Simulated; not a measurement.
We consider rock-salt RbF, described by Hartree–Fock (plane waves, PAW).

Numerical settings: plane-wave cutoff 460 eV, 8×8×8 k mesh, Fermi–Dirac smearing 0.01 eV, scalar-relativistic PAW data made under PBE.

Response to compression and expansion:

```tsv
V (Å³/atom)	P (GPa)	direct gap at Γ (eV)	smallest gap on the k mesh (eV)
23.010	1.47	16.768	16.498
23.616	0.68	16.597	16.366
24.016	0.22	16.487	16.282
24.827	-0.58	16.275	16.114
25.433	-1.08	16.125	15.992
```

The fundamental gap (16.24 eV at the equilibrium volume, on the SCF mesh) lies elsewhere than Γ–Γ.

Measured, for comparison: band gap 10.3 eV (temperature not stated, not corrected to a static lattice; as tabulated in Aguado et al. (1998), arXiv:cond-mat/9809176).

Spin–orbit coupling is not included.
